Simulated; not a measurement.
With PBE in a plane-wave PAW code, Cr in the bcc (W type) structure (Im-3m) relaxes to a = 2.866 Å.

Electronic character: metallic (no gap). The magnetic state found is antiferromagnetic.

An equation-of-state fit gives a bulk modulus of 1820 kbar.

Measured, for comparison: a (Å) 2.877 [static lattice; 0 K; as given in H. Levämäki, M. P. J. Punkkinen, K. Kokko et al., Physical Review B (2014), arXiv:1402.3671] against 2.866; B₀ (GPa) 194 [static lattice; 0 K; sources disagree; as given in H. Levämäki, M. P. J. Punkkinen, K. Kokko et al., Physical Review B (2014), arXiv:1402.3671] against 182. The calculation is for a static lattice.

The PBE relaxation kept the symmetry of its start, as lowered by the spin order. The final state is antiferromagnetic, chosen from 3 collinear starts compared on coarse meshes (ties went to the first, and starts can fall back to one state), not a proven ground state. Textbook magnetic order: a spin-density-wave antiferromagnet.

Potentials: the earlier of the program's two PAW sets.
